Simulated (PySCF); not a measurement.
Published values to compare with (the computed states carry no symmetry labels, so the two lists aren't matched line by line):

```
         state  E (eV)      f   kind of transition  source
     3B2(π→π*)    3.62         vertical absorption     [1]
     1A2(n→π*)    3.65          absorption maximum     [2]
     3A2(n→π*)    3.69         vertical absorption     [1]
     3A1(π→π*)    3.92         vertical absorption     [1]
     1A2(n→π*)    3.93         vertical absorption     [1]
     3B1(n→π*)    4.20         vertical absorption     [1]
     1B1(n→π*)    4.39  0.000  vertical absorption     [1]
     1B2(π→π*)    4.72  0.007  vertical absorption     [1]
1A1(sCT, π→π*)    5.15          absorption maximum     [2]
     1A1(π→π*)    5.39         vertical absorption     [3]
1A1(sCT, π→π*)    5.41  0.220  vertical absorption     [1]
```

[1] computed, theoretical best estimate (aug-cc-pVTZ), gas; Loos, Jacquemin, substituted benzenes, arXiv:2401.13809 (2024)
[2] measured, gas; Loos, Jacquemin, substituted benzenes, arXiv:2401.13809 (2024)
[3] computed, theoretical best estimate (aug-cc-pVQZ), gas; Loos, Comin, Blase, Jacquemin, intramolecular charge-transfer excitations (2021), arXiv:2103.02947

Species: C6H5NO2.
InChI=1S/C6H5NO2/c8-7(9)6-4-2-1-3-5-6/h1-5H

Method used: PySCF 2.14.0, density-fitted response routines, TDDFT wB97X-D/def2-SVPD, vertical, gas phase, core orbitals frozen in the response. Isolated species at its PBE0-D3(BJ)/def2-SVP geometry, gas phase. Torsions of this conformer, `[O:1]=[N+:2]([O-:3])[c:4]1[cH:5][cH:6][cH:7][cH:8][cH:9]1`: O1–N2–C4–C5 177°.

Computed singlets: 4.08 eV (f 0.000); 4.56 eV (f 0.000); 4.88 eV (f 0.019); 5.22 eV (f 0.219); 6.29 eV (f 0.005); 6.62 eV (f 0.164).

Task: How does the lowest computed singlet compare with the best estimate listed for the lowest singlet (vertical absorption)?

Result: 4.08 eV against 3.93 eV for 1A2(n→π*) [1]: a difference of +0.16 eV. Geometry and basis of the two calculations needn't be the same.

A measured band maximum holds vibronic effects and, in solution, solvent shifts, so it needn't equal the vertical energy.

Timing: the TDDFT wB97X-D/def2-SVPD run behind this (14 atoms in its input) took 72 s of wall time on one thread of Intel Xeon Platinum 8488C, with a peak memory of 1 GiB. The host was shared, so the time is rough.
